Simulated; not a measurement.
Task: NaI (rock salt, space group No. 225) is relaxed with DFT-PBE with PAW potentials. What lattice parameters of the conventional cell result?

Result: a = 6.528 Å.

Task: Is it a metal or does it have a gap at this level?

Result: A gap of 3.58 eV, direct.

Measured, for comparison: gap (eV) 5.90 [temperature not stated; as given in arXiv:2211.14644] against 3.58 (no spin–orbit coupling); a (Å) 6.409 [0 K or low temperature; as given in Klaus Doll, Hermann Stoll, Physical review. B, Condensed matter (1998), arXiv:cond-mat/9801031] against 6.528. The calculation is for a static lattice.

Space group Fm-3m (rock salt). The cell was relaxed with PBE under the symmetry of its start. Scalar-relativistic: spin–orbit coupling is off unless named, which matters more the heavier the elements.

Potentials: the later of the program's two PAW sets.
